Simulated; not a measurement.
fcc Cu was calculated with PBEsol-D3(BJ) (plane waves, PAW).

Settings: plane-wave cutoff 520 eV, 26×26×26 k mesh, Fermi–Dirac smearing 0.05 eV, no spin polarisation, scalar-relativistic PAW data made under PBE.

Energies at three volumes about the minimum:

```csv
V (Å³/atom),E − E_lowest (meV/atom)
10.577,3.07
10.793,0.00
11.009,2.16
```

Q: Fit a parabola by hand: where is the minimum, what lattice constant follows, and what is the bulk modulus?

A: Slopes: (0.00 − 3.07)/(10.793 − 10.577) = -14.213 and (2.16 − 0.00)/(11.009 − 10.793) = 10.000 meV/Å³. Curvature E″ = 2 × (10.000 − (-14.213))/(11.009 − 10.577) = 112.097 meV/Å⁶. From the middle of the first interval, the slope vanishes at V0 = 10.6850 − (-14.213)/112.097 = 10.812 Å³/atom. B = V0 E″ = 10.812 × 112.097 meV/Å³ × 0.1602 GPa per meV/Å³ = 194 GPa. With 4 atoms in the cube, a = (4 × 10.812)^(1/3) = 3.510 Å. The full Birch–Murnaghan fit to all volumes gives V0 = 10.807 Å³/atom and B0 = 193 GPa.

Measured, for comparison: bulk modulus 144 GPa (0 K value with the zero-point phonon effect removed, sources range from 140 to 145; as tabulated in Mejia-Rodriguez and Trickey (2018), arXiv:1807.09216); lattice constant a 3.595 Å (low-temperature or extrapolated to 0 K; zero-point anharmonic expansion removed; as tabulated in Csonka et al. (2009), arXiv:0903.4037). Computed less measured: bulk modulus +34 % (+33 % to +38 % over the range).
